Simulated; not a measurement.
# H2S (singlet): correlated methods under varied settings at distance S1–H3 = 1.183 Å

Aim: run H2S (singlet) at one geometry under a spread of methods and options, and see what each costs and gives.

Computed with an electronic-structure code, Gaussian basis. Level: the settings change from run to run.

14 further runs of the same task are left out: 9 that didn't finish, 5 set aside as unsound or not needed. Runs told in other sessions of the task aren't counted.

### 1 What is computed

The geometry derives from a PBE0/def2-TZVP stationary point (not a proven minimum). One bond is set to the value named and the two fragments are kept rigid.

3 atoms, charge 0, spin multiplicity 1.

Atoms are counted from 1 here; the program's logs count them from 0.

Bond lengths: S1–H2 1.341 Å, S1–H3 1.183 Å. Angles: H2–S1–H3 92.3°.

### 2 MP2 on RHF/cc-pVTZ-DK

Input file in.yaml:

```yaml
crystal:
  periodic: [false, false, false]
  atoms:
    - {symbol: S, position_ang: [0.000000, -0.051718, 0.003374]}
    - {symbol: H, position_ang: [0.000000, 0.877433, -0.963828]}
    - {symbol: H, position_ang: [0.000000, 0.767836, 0.856498]}
basis:
  gaussian: {orbitals: cc-pVTZ-DK}
magnetization: {spin_polarized: false}
correlation: {method: mp2, electrons: valence}
```

Launch:

```sh
$ dft run in.yaml --threads 1 --pin off --events-out ev --progress --plain --max-ram 2393MiB
```

The log of the run:

```text
Functional definition: HF
  name "HF"
  cite "Fock, Z. Phys. 61, 126 (1930) doi:10.1007/BF01340294"
  parent pbe
  exchange = exact_x
  correlation = 0
342 factors; integrals over basis functions are off by at most 8.6e-4 eV
mean field evaluation 1: about -10877.9565 eV, gradient 1.1e1 eV
mean field evaluation 2: about -10877.9586 eV, gradient 1.1e1 eV
mean field evaluation 4: about -10878.5133 eV, gradient 1.3e0 eV
mean field evaluation 8: about -10878.5249 eV, gradient 6.6e-4 eV
mean field -10878.52492817 eV, -399.7784173812 hartree, gradient 2.1e-6 eV, S^2 0.000000; 0 other end points of the search recorded, 0 dependent functions left out
5 core orbitals not correlated: weight in the atoms' cores, before any rotation towards them, 1.000 or more for the frozen orbitals, at most 0.000 for the correlated occupied ones
reference -10878.52492817 eV, -399.7784173812 hartree; 4, 4 occupied and 53, 53 virtual orbitals, 342 factors
second order -5.17887798 eV of doubles, -0.00000000 eV of singles
Total energy: -10883.70380615 eV, -399.9687376365 hartree
Relativity: scalar
```

It took 0.21 s on 1 thread of Arm Neoverse V1, shared host.

### 3 CCSD on RHF/6-31G

Changes to in.yaml since step 2:

```diff
@@ -7,4 +7,5 @@
 basis:
-  gaussian: {orbitals: cc-pVTZ-DK}
+  gaussian: {orbitals: 6-31G, point_charges: [{charge: -0.50, position_ang: [2.734, 0.551, -0.268]}]}
 magnetization: {spin_polarized: false}
-correlation: {method: mp2, electrons: valence}
+correlation: {method: ccsd, electrons: all, diis_vectors: 12}
+scf: {lower_state_search: light}
```

Launched as before.

The log of the run, cut to the lines that bear on the results:

```text
Functional definition: HF
  name "HF"
  cite "Fock, Z. Phys. 61, 126 (1930) doi:10.1007/BF01340294"
  parent pbe
[...]
204 factors; integrals over basis functions are off by at most 2.9e-4 eV
[...]
mean field -10846.58823538 eV, -398.6047655686 hartree, gradient 2.1e-6 eV, S^2 0.000000; 0 other end points of the search recorded, 0 dependent functions left out
reference -10846.58823538 eV, -398.6047655686 hartree; 9, 9 occupied and 8, 8 virtual orbitals, 204 factors
second order -1.58414485 eV of doubles, -0.00000000 eV of singles
cycle   1  -1.85234130 eV  change   -2.7e-1 eV  update   3.8e-2
[...]
cycle   7  -1.96672011 eV  change   -8.5e-6 eV  update   7.3e-6
Total energy: -10848.55495549 eV, -398.6770411996 hartree
```

Run time: 0.12 s. Hardware: 1 thread of Arm Neoverse V1, shared host.

From the report: correlation -1.9667 eV; T1 0.004; largest double amplitude 0.06.

### 4 CASSCF(4,2)/def2-mTZVP

Input file in.yaml:

```yaml
crystal:
  periodic: [false, false, false]
  atoms:
    - {symbol: S, position_ang: [0.000000, -0.051718, 0.003374]}
    - {symbol: H, position_ang: [0.000000, 0.877433, -0.963828]}
    - {symbol: H, position_ang: [0.000000, 0.767836, 0.856498]}
basis:
  gaussian: {orbitals: def2-mTZVP}
correlation: {active_space: {window: {electrons: 4, orbitals: 2}}}
scf: {lower_state_search: full}
output: {forces: true}
```

Launched as before.

The log of the run, cut to the lines that bear on the results:

```text
Functional definition: HF
  name "HF"
  cite "Fock, Z. Phys. 61, 126 (1930) doi:10.1007/BF01340294"
  parent pbe
[...]
266 factors; integrals over basis functions are off by at most 8.0e-4 eV
[...]
mean field -10848.48650377 eV, -398.6745256454 hartree, gradient 1.9e-6 eV, S^2 0.000000; 0 other end points of the search recorded, 0 dependent functions left out
reference -10848.48650377 eV, -398.6745256454 hartree; 9, 9 occupied and 19, 19 virtual orbitals, 266 factors
state -10848.48650377 eV, -398.6745256454 hartree
[...]
Total energy: -10848.48650377 eV, -398.6745256454 hartree
Atom 0 at     0.000000    -0.051718     0.003374 Å, force    -0.000000    -4.200848    -4.906074 eV/Å
Atom 1 at     0.000000     0.877433    -0.963828 Å, force    -0.000000    -0.238303    -0.028830 eV/Å
Atom 2 at     0.000000     0.767836     0.856498 Å, force     0.000000     4.439151     4.934904 eV/Å
Dipole moment:    -0.000000     0.294359     0.009774 e Å
```

It took 0.18 s on 1 thread of Arm Neoverse V1, shared host.

From the report: 1 determinant; active occupations 2.00, 2.00. With so small a space the active step adds no correlation: the energy is the mean field's.

### 5 HF/def2-TZVP

Input file in.yaml:

```yaml
crystal:
  periodic: [false, false, false]
  atoms:
    - {symbol: S, position_ang: [0.000000, -0.051718, 0.003374]}
    - {symbol: H, position_ang: [0.000000, 0.877433, -0.963828]}
    - {symbol: H, position_ang: [0.000000, 0.767836, 0.856498]}
basis:
  gaussian: {orbitals: def2-TZVP}
magnetization: {spin_polarized: false}
hamiltonian: {xc: hf}
scf: {lower_state_search: light}
output: {orbitals: {seedname: orbitals}}
```

Launched as before.

The log of the run:

```text
Functional definition: HF
  name "HF"
  cite "Fock, Z. Phys. 61, 126 (1930) doi:10.1007/BF01340294"
  parent pbe
  exchange = exact_x
  correlation = 0
410 factors; their error is unknown
mean field evaluation 1: about -10848.2590 eV, gradient 1.1e1 eV
mean field evaluation 2: about -10848.7747 eV, gradient 4.1e0 eV
mean field evaluation 4: about -10848.8478 eV, gradient 3.1e-1 eV
mean field evaluation 8: about -10848.9603 eV, gradient 1.4e-5 eV
mean field -10848.96033053 eV, -398.6919384576 hartree, gradient 1.4e-5 eV, S^2 0.000000; 0 other end points of the search recorded, 0 dependent functions left out
reference -10848.96033053 eV, -398.6919384576 hartree; 9, 9 occupied and 40, 40 virtual orbitals, 410 factors
Total energy: -10848.96033053 eV, -398.6919384576 hartree
```

It took 0.15 s on 1 thread of Arm Neoverse V1, shared host.

### 6 MRCISD+Q(relaxed)(2,2)/6-31G

Input file in.yaml:

```yaml
crystal:
  periodic: [false, false, false]
  atoms:
    - {symbol: S, position_ang: [0.000000, -0.051718, 0.003374]}
    - {symbol: H, position_ang: [0.000000, 0.877433, -0.963828]}
    - {symbol: H, position_ang: [0.000000, 0.767836, 0.856498]}
basis:
  gaussian: {orbitals: 6-31G}
correlation: {method: fic_mrcisd_q_relaxed, electrons: outside_noble_gas, active_space: {window: {electrons: 2, orbitals: 2}, states: [{multiplicity: 1, weights: [0.5, 1]}, {multiplicity: 3, weights: [1]}], root: 0}}
accuracy: high
```

Launched as before.

The log of the run, cut to the lines that bear on the results:

```text
Functional definition: HF
  name "HF"
  cite "Fock, Z. Phys. 61, 126 (1930) doi:10.1007/BF01340294"
  parent pbe
[...]
344 factors; integrals over basis functions are off by at most 3.1e-9 eV
[...]
mean field -10846.66281513 eV, -398.6075063239 hartree, gradient 8.5e-9 eV, S^2 0.000000; 0 other end points of the search recorded, 0 dependent functions left out
reference -10846.66281513 eV, -398.6075063239 hartree; 9, 9 occupied and 8, 8 virtual orbitals, 344 factors
state -10846.21122983 eV, -398.5909108701 hartree
state -10839.74700977 eV, -398.3533551646 hartree
contracted CI cycle   1: correlation 0.00000000 eV, 0.0000000000 hartree, residual 1.03e1 eV
contracted CI cycle   2: correlation -2.16705040 eV, -0.0796376333 hartree, residual 2.04e0 eV
contracted CI cycle   3: correlation -2.26441123 eV, -0.0832155778 hartree, residual 4.62e-1 eV
[...]
contracted CI cycle   5: correlation -1.53576777 eV, -0.0564384244 hartree, residual 2.01e-2 eV
contracted CI cycle   6: correlation -1.53578722 eV, -0.0564391395 hartree, residual 1.30e-2 eV
contracted CI cycle   7: correlation -1.53579415 eV, -0.0564393938 hartree, residual 5.46e-3 eV
contracted CI cycle   8: correlation -1.53579500 eV, -0.0564394253 hartree, residual 1.70e-3 eV
contracted CI cycle   9: correlation -1.53579507 eV, -0.0564394279 hartree, residual 4.28e-4 eV
contracted CI cycle  10: correlation -1.53579508 eV, -0.0564394280 hartree, residual 9.49e-5 eV
contracted CI cycle  11: correlation -1.53579508 eV, -0.0564394280 hartree, residual 2.24e-5 eV
contracted CI cycle  12: correlation -1.53579508 eV, -0.0564394280 hartree, residual 4.98e-6 eV
contracted CI cycle  13: correlation -1.53579508 eV, -0.0564394280 hartree, residual 1.21e-6 eV
state -10840.38088479 eV, -398.3766496420 hartree; corrected -10841.97049309 eV, -398.4350666694 hartree
Total energy: -10848.61822183 eV, -398.6793661946 hartree
```

Run time: 0.48 s. Hardware: 1 thread of Arm Neoverse V1, shared host.

From the report: 2 determinants; active occupations (of the averaged states) 1.20, 0.80.

### 7 CCSDT on UHF/def2-SVP

Input file in.yaml:

```yaml
crystal:
  periodic: [false, false, false]
  atoms:
    - {symbol: S, position_ang: [0.000000, -0.051718, 0.003374]}
    - {symbol: H, position_ang: [0.000000, 0.877433, -0.963828]}
    - {symbol: H, position_ang: [0.000000, 0.767836, 0.856498]}
basis:
  gaussian: {orbitals: def2-SVP}
magnetization: {spin_polarized: true, initial_magnetization: 0}
correlation: {method: ccsdt, electrons: all}
scf: {lower_state_search: light}
```

Launched as before.

The log of the run, cut to the lines that bear on the results:

```text
Functional definition: HF
  name "HF"
  cite "Fock, Z. Phys. 61, 126 (1930) doi:10.1007/BF01340294"
  parent pbe
[...]
453 factors; integrals over basis functions are off by at most 2.1e-7 eV
[...]
mean field -10845.11457270 eV, -398.5506094640 hartree, gradient 6.6e-6 eV, S^2 0.000000; 0 other end points of the search recorded, 0 dependent functions left out
reference -10845.11457270 eV, -398.5506094640 hartree; 9, 9 occupied and 19, 19 virtual orbitals, 453 factors
second order -4.13003695 eV of doubles, -0.00000000 eV of singles
cycle   1  -4.56413117 eV  change   -4.3e-1 eV  update   4.7e-2
[...]
cycle  10  -4.80532599 eV  change   -3.5e-7 eV  update   6.2e-7
Total energy: -10849.91989869 eV, -398.7272019370 hartree
```

Run time: 6 s. Hardware: 1 thread of Arm Neoverse V1, shared host.

From the report: ⟨S²⟩ of the determinant 0.000 (pure singlet: 0.00); correlation -4.8053 eV; T1 0.005; largest double amplitude 0.04.

### 8 The runs in one table

| level | correlated | functions | energy (eV) | time |
| --- | --- | --- | --- | --- |
| MP2 on RHF/cc-pVTZ-DK | valence | 62 | -10883.7038 | 0.21 s |
| CCSD on RHF/6-31G (beside a point charge) | all | 17 | -10848.5550 | 0.12 s |
| CASSCF(4,2)/def2-mTZVP |  | 28 | -10848.4865 | 0.18 s |
| HF/def2-TZVP |  | 49 | -10848.9603 | 0.15 s |
| MRCISD+Q(relaxed)(2,2)/6-31G (lowest root of an average) | outside noble gas | 17 | -10848.6182 | 0.48 s |
| CCSDT on UHF/def2-SVP | all | 28 | -10849.9199 | 6 s |

### 9 Results

| quantity | value |
| --- | --- |
| runs | 6 |
| quickest | CCSD on RHF/6-31G (beside a point charge), 0.12 s |
| slowest | CCSDT on UHF/def2-SVP, 6 s |

In words: Total energies in different bases, with other cores or another treatment of relativity can't be set against each other. CCSDT on UHF/def2-SVP took 50 times as long as CCSD on RHF/6-31G (beside a point charge); the jobs differ in more than the method.
